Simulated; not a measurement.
# NaS+ (triplet): PBE, BLYP, r2SCAN, B97M-V, PBE0, B3LYP, wB97M-V, B2PLYP over vertical gaps between states, def2-QZVPP

Aim: run NaS+ (triplet) with these functionals over vertical gaps between states, and hold them against the top wave-function level at the same points.

Method: def2-QZVPP, all electrons in the functionals, frozen cores in the correlation of double hybrids and RPA; program: unnamed code, Gaussian basis.

The runs, in order: PBE, BLYP, r2SCAN, B97M-V, PBE0, B3LYP, wB97M-V, B2PLYP, at charge 1, triplet; charge 1, singlet; charge 1, quintet.

2 further runs of the same task are left out: 2 set aside as unsound or not needed.

**1. What is computed**

The geometry is a PBE0/def2-TZVP stationary point (not a proven minimum).

2 atoms, charge 1, spin multiplicity 3.

Atoms are counted from 1 here; the program's logs count them from 0.

Bond lengths: S1–Na2 2.856 Å.

No dispersion term is added; B97M-V, wB97M-V hold VV10 nonlocal correlation. B3LYP takes the VWN-RPA correlation.

The geometry shown and the zero of energy belong to the point charge 1, triplet. The yardstick, UCCSD(T), and other wave-function levels (R restricted, U unrestricted, valence and pair active spaces) come from earlier runs.

**2. PBE, charge 1, triplet**

in.yaml

```yaml
crystal:
  periodic: [false, false, false]
  atoms:
    - {symbol: S, position_ang: [0.000000, 0.000000, 0.000000]}
    - {symbol: Na, position_ang: [0.000000, 0.000000, 2.855900]}
basis:
  gaussian: {orbitals: "def2-QZVPP.json"}
total_charge: 1
magnetization: {spin_polarized: true, initial_magnetization: 2}
hamiltonian: {xc: {name: PBE}}
output: {orbitals: {seedname: orbitals}}
```

Started as:

```
dft run in.yaml --threads 1 --pin off --events-out ev --progress --plain --max-ram 2393MiB
```

The program printed:

```text
Functional definition: PBE
  name "PBE"
  cite "Perdew, Burke & Ernzerhof, Phys. Rev. Lett. 77, 3865 (1996) doi:10.1103/PhysRevLett.77.3865"
  parent pbe
  parameter kappa = 0.804
  parameter beta = 0.06672455060314922
  exchange = pbe_x(kappa = kappa, mu = beta*pi^2/3)
  correlation = pbe_c(beta = beta)
667 factors; their error is unknown
mean field evaluation 1: about -15234.2895 eV, gradient 2.2e1 eV
mean field evaluation 2: about -15233.7878 eV, gradient 2.5e1 eV
mean field evaluation 4: about -15236.8805 eV, gradient 9.9e-1 eV
mean field evaluation 8: about -15236.8720 eV, gradient 2.6e-3 eV
mean field evaluation 16: about -15236.8720 eV, gradient 6.7e-6 eV
mean field evaluation 32: about -15236.4108 eV, gradient 8.5e-1 eV
mean field -15236.87202901 eV, -559.9447191434 hartree, gradient 6.6e-6 eV, S^2 2.004975; 5 other end points of the search recorded, 0 dependent functions left out
reference -15236.87206375 eV, -559.9447204198 hartree; 14, 12 occupied and 114, 116 virtual orbitals, 667 factors
Total energy: -15236.87206375 eV, -559.9447204198 hartree
```

Wall time 8 s (1 thread of Arm Neoverse V1, shared host).

From the report: ⟨S²⟩ of the determinant 2.005 (pure triplet: 2.00).

**3. PBE, charge 1, singlet**

Edit in.yaml of step 2 so:

```diff
@@ -8,3 +8,3 @@
 total_charge: 1
-magnetization: {spin_polarized: true, initial_magnetization: 2}
+magnetization: {spin_polarized: true, initial_magnetization: 0}
 hamiltonian: {xc: {name: PBE}}
```

Same command.

The program printed, cut to the lines that bear on the results:

```text
Functional definition: PBE
  name "PBE"
  cite "Perdew, Burke & Ernzerhof, Phys. Rev. Lett. 77, 3865 (1996) doi:10.1103/PhysRevLett.77.3865"
  parent pbe
[...]
667 factors; their error is unknown
[...]
mean field -15236.47301225 eV, -559.9300555480 hartree, gradient 9.6e-6 eV, S^2 1.009099; 12 other end points of the search recorded, 0 dependent functions left out
reference -15236.47304593 eV, -559.9300567856 hartree; 13, 13 occupied and 115, 115 virtual orbitals, 667 factors
Total energy: -15236.47304593 eV, -559.9300567856 hartree
```

Wall time 24 s (1 thread of Arm Neoverse V1, shared host).

From the report: ⟨S²⟩ of the determinant 1.009 (pure singlet: 0.00). The determinant is far from a pure spin state, so its energy mixes those of several spin states (harmless only where they are near-degenerate, as at dissociation).

From charge 1, triplet: +9.2 kcal/mol.

**4. PBE, charge 1, quintet**

Edit in.yaml of step 3 so:

```diff
@@ -8,3 +8,3 @@
 total_charge: 1
-magnetization: {spin_polarized: true, initial_magnetization: 0}
+magnetization: {spin_polarized: true, initial_magnetization: 4}
 hamiltonian: {xc: {name: PBE}}
```

The command is unchanged.

The program printed:

```text
Functional definition: PBE
  name "PBE"
  cite "Perdew, Burke & Ernzerhof, Phys. Rev. Lett. 77, 3865 (1996) doi:10.1103/PhysRevLett.77.3865"
  parent pbe
  parameter kappa = 0.804
  parameter beta = 0.06672455060314922
  exchange = pbe_x(kappa = kappa, mu = beta*pi^2/3)
  correlation = pbe_c(beta = beta)
667 factors; their error is unknown
mean field evaluation 1: about -15230.0285 eV, gradient 1.2e1 eV
mean field evaluation 2: about -15230.3908 eV, gradient 9.6e0 eV
mean field evaluation 4: about -15230.6948 eV, gradient 4.1e-1 eV
mean field evaluation 8: about -15230.6826 eV, gradient 9.1e-3 eV
mean field evaluation 16: about -15228.9332 eV, gradient 2.4e0 eV
mean field -15230.68261549 eV, -559.7172623919 hartree, gradient 3.6e-5 eV, S^2 6.000344; 0 other end points of the search recorded, 0 dependent functions left out
reference -15230.68267466 eV, -559.7172645662 hartree; 15, 11 occupied and 113, 117 virtual orbitals, 667 factors
Total energy: -15230.68267466 eV, -559.7172645662 hartree
```

Run time: 2.8 s. Hardware: 1 thread of Arm Neoverse V1, shared host.

From the report: ⟨S²⟩ of the determinant 6.000 (pure quintet: 6.00).

From charge 1, triplet: +142.7 kcal/mol.

**5. BLYP, charge 1, triplet**

Edit in.yaml of step 4 so:

```diff
@@ -8,4 +8,3 @@
 total_charge: 1
-magnetization: {spin_polarized: true, initial_magnetization: 4}
-hamiltonian: {xc: {name: PBE}}
-output: {orbitals: {seedname: orbitals}}
+magnetization: {spin_polarized: true, initial_magnetization: 2}
+hamiltonian: {xc: {name: BLYP}}
```

Same command.

The program printed:

```text
Functional definition: BLYP
  name "BLYP"
  cite "Becke, Phys. Rev. A 38, 3098 (1988) doi:10.1103/PhysRevA.38.3098"
  cite "Lee, Yang & Parr, Phys. Rev. B 37, 785 (1988) doi:10.1103/PhysRevB.37.785"
  parameter beta = 0.0042
  parameter a = 0.04918
  parameter b = 0.132
  parameter c = 0.2533
  parameter d = 0.349
  exchange = b88_x(beta = beta)
  correlation = lyp_c(a = a, b = b, c = c, d = d)
667 factors; their error is unknown
mean field evaluation 1: about -15242.1191 eV, gradient 2.4e1 eV
mean field evaluation 2: about -15240.4491 eV, gradient 2.9e1 eV
mean field evaluation 4: about -15244.9457 eV, gradient 1.2e0 eV
mean field evaluation 8: about -15244.9403 eV, gradient 1.0e-1 eV
mean field evaluation 16: about -15244.1955 eV, gradient 6.4e0 eV
mean field evaluation 32: about -15244.4817 eV, gradient 7.0e-1 eV
mean field -15244.94030833 eV, -560.2412229394 hartree, gradient 8.3e-6 eV, S^2 2.004163; 5 other end points of the search recorded, 0 dependent functions left out
reference -15244.94057245 eV, -560.2412326455 hartree; 14, 12 occupied and 114, 116 virtual orbitals, 667 factors
Total energy: -15244.94057245 eV, -560.2412326455 hartree
```

Run time: 11 s. Hardware: 1 thread of Arm Neoverse V1, shared host.

From the report: ⟨S²⟩ of the determinant 2.004 (pure triplet: 2.00).

**6. BLYP, charge 1, singlet**

Edit in.yaml of step 5 so:

```diff
@@ -8,3 +8,3 @@
 total_charge: 1
-magnetization: {spin_polarized: true, initial_magnetization: 2}
+magnetization: {spin_polarized: true, initial_magnetization: 0}
 hamiltonian: {xc: {name: BLYP}}
```

The command is unchanged.

The program printed, cut to the lines that bear on the results:

```text
Functional definition: BLYP
  name "BLYP"
  cite "Becke, Phys. Rev. A 38, 3098 (1988) doi:10.1103/PhysRevA.38.3098"
  cite "Lee, Yang & Parr, Phys. Rev. B 37, 785 (1988) doi:10.1103/PhysRevB.37.785"
[...]
667 factors; their error is unknown
[...]
mean field -15244.60593019 eV, -560.2289347695 hartree, gradient 1.2e-5 eV, S^2 1.007325; 12 other end points of the search recorded, 0 dependent functions left out
reference -15244.60619291 eV, -560.2289444242 hartree; 13, 13 occupied and 115, 115 virtual orbitals, 667 factors
Total energy: -15244.60619291 eV, -560.2289444242 hartree
```

Wall time 28 s (1 thread of Arm Neoverse V1, shared host).

From the report: ⟨S²⟩ of the determinant 1.007 (pure singlet: 0.00). The determinant is far from a pure spin state, so its energy mixes those of several spin states (harmless only where they are near-degenerate, as at dissociation).

From charge 1, triplet: +7.7 kcal/mol.

**7. BLYP, charge 1, quintet**

Edit in.yaml of step 6 so:

```diff
@@ -8,3 +8,3 @@
 total_charge: 1
-magnetization: {spin_polarized: true, initial_magnetization: 0}
+magnetization: {spin_polarized: true, initial_magnetization: 4}
 hamiltonian: {xc: {name: BLYP}}
```

Same command.

The program printed:

```text
Functional definition: BLYP
  name "BLYP"
  cite "Becke, Phys. Rev. A 38, 3098 (1988) doi:10.1103/PhysRevA.38.3098"
  cite "Lee, Yang & Parr, Phys. Rev. B 37, 785 (1988) doi:10.1103/PhysRevB.37.785"
  parameter beta = 0.0042
  parameter a = 0.04918
  parameter b = 0.132
  parameter c = 0.2533
  parameter d = 0.349
  exchange = b88_x(beta = beta)
  correlation = lyp_c(a = a, b = b, c = c, d = d)
667 factors; their error is unknown
mean field evaluation 1: about -15237.9962 eV, gradient 1.3e1 eV
mean field evaluation 2: about -15238.3475 eV, gradient 1.0e1 eV
mean field evaluation 4: about -15238.6962 eV, gradient 3.9e-1 eV
mean field evaluation 8: about -15238.6842 eV, gradient 9.9e-3 eV
mean field evaluation 16: about -15236.8633 eV, gradient 2.4e0 eV
mean field -15238.68420338 eV, -560.0113153230 hartree, gradient 6.0e-5 eV, S^2 6.000498; 0 other end points of the search recorded, 0 dependent functions left out
reference -15238.68450441 eV, -560.0113263857 hartree; 15, 11 occupied and 113, 117 virtual orbitals, 667 factors
Total energy: -15238.68450441 eV, -560.0113263857 hartree
```

Wall time 3.4 s (1 thread of Arm Neoverse V1, shared host).

From the report: ⟨S²⟩ of the determinant 6.000 (pure quintet: 6.00).

From charge 1, triplet: +144.3 kcal/mol.

**8. r2SCAN, charge 1, triplet**

Edit in.yaml of step 7 so:

```diff
@@ -8,3 +8,3 @@
 total_charge: 1
-magnetization: {spin_polarized: true, initial_magnetization: 4}
-hamiltonian: {xc: {name: BLYP}}
+magnetization: {spin_polarized: true, initial_magnetization: 2}
+hamiltonian: {xc: {name: r2SCAN}}
```

Same command.

The program printed, cut to the lines that bear on the results:

```text
Functional definition: r2SCAN
  name "r2SCAN"
  cite "Furness, Kaplan, Ning, Perdew & Sun, J. Phys. Chem. Lett. 11, 8208 (2020) doi:10.1021/acs.jpclett.0c02405"
  cite "Furness, Kaplan, Ning, Perdew & Sun, J. Phys. Chem. Lett. 11, 9248 (2020) doi:10.1021/acs.jpclett.0c03077"
  parent r2scan
[...]
667 factors; their error is unknown
[...]
mean field -15243.24016310 eV, -560.1787437546 hartree, gradient 1.2e-5 eV, S^2 2.008739; 4 other end points of the search recorded, 0 dependent functions left out
reference -15243.24017563 eV, -560.1787442151 hartree; 14, 12 occupied and 114, 116 virtual orbitals, 667 factors
Total energy: -15243.24017563 eV, -560.1787442151 hartree
```

It took 16 s on 1 thread of Arm Neoverse V1, shared host; peak memory 0.25 GiB.

From the report: ⟨S²⟩ of the determinant 2.009 (pure triplet: 2.00).

**9. r2SCAN, charge 1, singlet**

Edit in.yaml of step 8 so:

```diff
@@ -8,3 +8,3 @@
 total_charge: 1
-magnetization: {spin_polarized: true, initial_magnetization: 2}
+magnetization: {spin_polarized: true, initial_magnetization: 0}
 hamiltonian: {xc: {name: r2SCAN}}
```

The command is unchanged.

The program printed, cut to the lines that bear on the results:

```text
Functional definition: r2SCAN
  name "r2SCAN"
  cite "Furness, Kaplan, Ning, Perdew & Sun, J. Phys. Chem. Lett. 11, 8208 (2020) doi:10.1021/acs.jpclett.0c02405"
  cite "Furness, Kaplan, Ning, Perdew & Sun, J. Phys. Chem. Lett. 11, 9248 (2020) doi:10.1021/acs.jpclett.0c03077"
  parent r2scan
[...]
667 factors; their error is unknown
[...]
mean field -15242.89157778 eV, -560.1659334803 hartree, gradient 6.6e-6 eV, S^2 1.018827; 12 other end points of the search recorded, 0 dependent functions left out
reference -15242.89159006 eV, -560.1659339317 hartree; 13, 13 occupied and 115, 115 virtual orbitals, 667 factors
Total energy: -15242.89159006 eV, -560.1659339317 hartree
```

It took 60 s on 1 thread of Arm Neoverse V1, shared host; peak memory 0.29 GiB.

From the report: ⟨S²⟩ of the determinant 1.019 (pure singlet: 0.00). The determinant is far from a pure spin state, so its energy mixes those of several spin states (harmless only where they are near-degenerate, as at dissociation).

From charge 1, triplet: +8.0 kcal/mol.

**10. r2SCAN, charge 1, quintet**

Edit in.yaml of step 9 so:

```diff
@@ -8,3 +8,3 @@
 total_charge: 1
-magnetization: {spin_polarized: true, initial_magnetization: 0}
+magnetization: {spin_polarized: true, initial_magnetization: 4}
 hamiltonian: {xc: {name: r2SCAN}}
```

The command is unchanged.

The program printed:

```text
Functional definition: r2SCAN
  name "r2SCAN"
  cite "Furness, Kaplan, Ning, Perdew & Sun, J. Phys. Chem. Lett. 11, 8208 (2020) doi:10.1021/acs.jpclett.0c02405"
  cite "Furness, Kaplan, Ning, Perdew & Sun, J. Phys. Chem. Lett. 11, 9248 (2020) doi:10.1021/acs.jpclett.0c03077"
  parent r2scan
  parameter k0 = 0.174
  parameter k1 = 0.065
  parameter a1 = 4.9479
  exchange = r2scan_x(k0 = k0, k1 = k1, a1 = a1)
  correlation = r2scan_c
667 factors; their error is unknown
mean field evaluation 1: about -15236.3973 eV, gradient 1.1e1 eV
mean field evaluation 2: about -15236.7160 eV, gradient 7.2e0 eV
mean field evaluation 4: about -15236.8587 eV, gradient 3.8e-1 eV
mean field evaluation 8: about -15236.8407 eV, gradient 4.5e-3 eV
mean field evaluation 16: about -15235.2010 eV, gradient 2.5e0 eV
mean field -15236.84073055 eV, -559.9435689460 hartree, gradient 7.7e-5 eV, S^2 6.000586; 0 other end points of the search recorded, 0 dependent functions left out
reference -15236.84075614 eV, -559.9435698867 hartree; 15, 11 occupied and 113, 117 virtual orbitals, 667 factors
Total energy: -15236.84075614 eV, -559.9435698867 hartree
```

Wall time 7 s (1 thread of Arm Neoverse V1, shared host).

From the report: ⟨S²⟩ of the determinant 6.001 (pure quintet: 6.00).

From charge 1, triplet: +147.6 kcal/mol.

**11. B97M-V, charge 1, triplet**

Edit in.yaml of step 10 so:

```diff
@@ -8,3 +8,3 @@
 total_charge: 1
-magnetization: {spin_polarized: true, initial_magnetization: 4}
-hamiltonian: {xc: {name: r2SCAN}}
+magnetization: {spin_polarized: true, initial_magnetization: 2}
+hamiltonian: {xc: {name: B97M-V}}
```

Launched as before.

The program printed, cut to the lines that bear on the results:

```text
Functional definition: B97M-V
  name "B97M-V"
  cite "Mardirossian & Head-Gordon, J. Chem. Phys. 142, 074111 (2015) doi:10.1063/1.4907719"
  cite "Becke, J. Chem. Phys. 107, 8554 (1997) doi:10.1063/1.475007"
  cite "Vydrov & Van Voorhis, J. Chem. Phys. 133, 244103 (2010) doi:10.1063/1.3521275"
  # Of w^i u^j: cxij and so on, Table III.
[...]
  gx(w, u) = cx00 + cx01*u + cx02*u^2 + (cx10 + cx11*u)*w
  gss(w, u) = css00 + css02*u^2 + css10*w + (css32*w^3 + css42*w^4)*u^2
  gos(w, u) = cos00 + cos01*u + cos03*u^3 + cos10*w + cos32*w^3*u^2
[...]
      + integral(e_c_pw_mod_opposite_spin*gos(b97_w_opposite, b97_u_opposite)) + vv10(b, c)
667 factors; their error is unknown
[...]
mean field -15240.80162759 eV, -560.0891292275 hartree, gradient 2.1e-5 eV, S^2 2.007300; 4 other end points of the search recorded, 0 dependent functions left out
reference -15240.80167585 eV, -560.0891310010 hartree; 14, 12 occupied and 114, 116 virtual orbitals, 667 factors
Total energy: -15240.80167585 eV, -560.0891310010 hartree
```

Run time: 22 s. Hardware: 1 thread of Arm Neoverse V1, shared host; peak memory 0.32 GiB.

From the report: ⟨S²⟩ of the determinant 2.007 (pure triplet: 2.00).

**12. B97M-V, charge 1, singlet**

Edit in.yaml of step 11 so:

```diff
@@ -8,3 +8,3 @@
 total_charge: 1
-magnetization: {spin_polarized: true, initial_magnetization: 2}
+magnetization: {spin_polarized: true, initial_magnetization: 0}
 hamiltonian: {xc: {name: B97M-V}}
```

The command is unchanged.

The program printed, cut to the lines that bear on the results:

```text
Functional definition: B97M-V
  name "B97M-V"
  cite "Mardirossian & Head-Gordon, J. Chem. Phys. 142, 074111 (2015) doi:10.1063/1.4907719"
  cite "Becke, J. Chem. Phys. 107, 8554 (1997) doi:10.1063/1.475007"
  cite "Vydrov & Van Voorhis, J. Chem. Phys. 133, 244103 (2010) doi:10.1063/1.3521275"
  # Of w^i u^j: cxij and so on, Table III.
[...]
  gx(w, u) = cx00 + cx01*u + cx02*u^2 + (cx10 + cx11*u)*w
  gss(w, u) = css00 + css02*u^2 + css10*w + (css32*w^3 + css42*w^4)*u^2
  gos(w, u) = cos00 + cos01*u + cos03*u^3 + cos10*w + cos32*w^3*u^2
[...]
      + integral(e_c_pw_mod_opposite_spin*gos(b97_w_opposite, b97_u_opposite)) + vv10(b, c)
667 factors; their error is unknown
[...]
mean field -15240.31742723 eV, -560.0713351924 hartree, gradient 1.0e-5 eV, S^2 1.009818; 9 other end points of the search recorded, 0 dependent functions left out
reference -15240.31747414 eV, -560.0713369166 hartree; 13, 13 occupied and 115, 115 virtual orbitals, 667 factors
Total energy: -15240.31747414 eV, -560.0713369166 hartree
```

Run time: 74 s. Hardware: 1 thread of Arm Neoverse V1, shared host; peak memory 0.37 GiB.

From the report: ⟨S²⟩ of the determinant 1.010 (pure singlet: 0.00). The determinant is far from a pure spin state, so its energy mixes those of several spin states (harmless only where they are near-degenerate, as at dissociation).

From charge 1, triplet: +11.2 kcal/mol.

**13. B97M-V, charge 1, quintet**

Edit in.yaml of step 12 so:

```diff
@@ -8,3 +8,3 @@
 total_charge: 1
-magnetization: {spin_polarized: true, initial_magnetization: 0}
+magnetization: {spin_polarized: true, initial_magnetization: 4}
 hamiltonian: {xc: {name: B97M-V}}
```

The command is unchanged.

The program printed, cut to the lines that bear on the results:

```text
Functional definition: B97M-V
  name "B97M-V"
  cite "Mardirossian & Head-Gordon, J. Chem. Phys. 142, 074111 (2015) doi:10.1063/1.4907719"
  cite "Becke, J. Chem. Phys. 107, 8554 (1997) doi:10.1063/1.475007"
  cite "Vydrov & Van Voorhis, J. Chem. Phys. 133, 244103 (2010) doi:10.1063/1.3521275"
  # Of w^i u^j: cxij and so on, Table III.
[...]
  gx(w, u) = cx00 + cx01*u + cx02*u^2 + (cx10 + cx11*u)*w
  gss(w, u) = css00 + css02*u^2 + css10*w + (css32*w^3 + css42*w^4)*u^2
  gos(w, u) = cos00 + cos01*u + cos03*u^3 + cos10*w + cos32*w^3*u^2
[...]
      + integral(e_c_pw_mod_opposite_spin*gos(b97_w_opposite, b97_u_opposite)) + vv10(b, c)
667 factors; their error is unknown
[...]
mean field -15234.38654312 eV, -559.8533792214 hartree, gradient 6.1e-5 eV, S^2 6.001637; 0 other end points of the search recorded, 0 dependent functions left out
reference -15234.38662821 eV, -559.8533823487 hartree; 15, 11 occupied and 113, 117 virtual orbitals, 667 factors
Total energy: -15234.38662821 eV, -559.8533823487 hartree
```

It took 13 s on 1 thread of Arm Neoverse V1, shared host; peak memory 0.28 GiB.

From the report: ⟨S²⟩ of the determinant 6.002 (pure quintet: 6.00).

From charge 1, triplet: +147.9 kcal/mol.

**14. PBE0, charge 1, triplet**

Edit in.yaml of step 13 so:

```diff
@@ -8,3 +8,4 @@
 total_charge: 1
-magnetization: {spin_polarized: true, initial_magnetization: 4}
-hamiltonian: {xc: {name: B97M-V}}
+magnetization: {spin_polarized: true, initial_magnetization: 2}
+hamiltonian: {xc: {name: PBE0}}
+output: {orbitals: {seedname: orbitals}}
```

The command is unchanged.

The program printed:

```text
Functional definition: PBE0
  name "PBE0"
  cite "Adamo & Barone, J. Chem. Phys. 110, 6158 (1999) doi:10.1063/1.478522"
  cite "Perdew, Burke & Ernzerhof, Phys. Rev. Lett. 77, 3865 (1996) doi:10.1103/PhysRevLett.77.3865"
  parent pbe
  parameter a = 0.25
  parameter kappa = 0.804
  parameter beta = 0.06672455060314922
  exchange = (1 - a)*pbe_x(kappa = kappa, mu = beta*pi^2/3) + a*exact_x
  correlation = pbe_c(beta = beta)
715 factors; their error is unknown
mean field evaluation 1: about -15236.4296 eV, gradient 1.9e1 eV
mean field evaluation 2: about -15237.5618 eV, gradient 1.4e1 eV
mean field evaluation 4: about -15238.1908 eV, gradient 2.3e-1 eV
mean field evaluation 8: about -15238.2300 eV, gradient 8.6e-3 eV
mean field evaluation 16: about -15238.2300 eV, gradient 2.9e-5 eV
mean field -15238.22998119 eV, -559.9946229655 hartree, gradient 9.0e-6 eV, S^2 2.006144; 1 other end points of the search recorded, 0 dependent functions left out
reference -15238.23000630 eV, -559.9946238882 hartree; 14, 12 occupied and 114, 116 virtual orbitals, 715 factors
Total energy: -15238.23000630 eV, -559.9946238882 hartree
```

It took 8 s on 1 thread of Arm Neoverse V1, shared host; peak memory 0.3 GiB.

From the report: ⟨S²⟩ of the determinant 2.006 (pure triplet: 2.00).

**15. PBE0, charge 1, singlet**

Edit in.yaml of step 14 so:

```diff
@@ -8,3 +8,3 @@
 total_charge: 1
-magnetization: {spin_polarized: true, initial_magnetization: 2}
+magnetization: {spin_polarized: true, initial_magnetization: 0}
 hamiltonian: {xc: {name: PBE0}}
```

Launched as before.

The program printed:

```text
Functional definition: PBE0
  name "PBE0"
  cite "Adamo & Barone, J. Chem. Phys. 110, 6158 (1999) doi:10.1063/1.478522"
  cite "Perdew, Burke & Ernzerhof, Phys. Rev. Lett. 77, 3865 (1996) doi:10.1103/PhysRevLett.77.3865"
  parent pbe
  parameter a = 0.25
  parameter kappa = 0.804
  parameter beta = 0.06672455060314922
  exchange = (1 - a)*pbe_x(kappa = kappa, mu = beta*pi^2/3) + a*exact_x
  correlation = pbe_c(beta = beta)
715 factors; their error is unknown
mean field evaluation 1: about -15234.4838 eV, gradient 1.9e1 eV
mean field evaluation 2: about -15235.5701 eV, gradient 1.4e1 eV
mean field evaluation 4: about -15236.3132 eV, gradient 2.0e-1 eV
mean field evaluation 8: about -15236.3521 eV, gradient 7.2e-3 eV
mean field evaluation 16: about -15236.5534 eV, gradient 1.4e0 eV
mean field evaluation 32: about -15234.4838 eV, gradient 1.9e1 eV
mean field -15237.82327956 eV, -559.9796769563 hartree, gradient 1.7e-5 eV, S^2 1.012850; 6 other end points of the search recorded, 0 dependent functions left out
reference -15237.82330394 eV, -559.9796778523 hartree; 13, 13 occupied and 115, 115 virtual orbitals, 715 factors
Total energy: -15237.82330394 eV, -559.9796778523 hartree
```

Run time: 14 s. Hardware: 1 thread of Arm Neoverse V1, shared host.

From the report: ⟨S²⟩ of the determinant 1.013 (pure singlet: 0.00). The determinant is far from a pure spin state, so its energy mixes those of several spin states (harmless only where they are near-degenerate, as at dissociation).

From charge 1, triplet: +9.4 kcal/mol.

(Continued in part 2 of 2.)
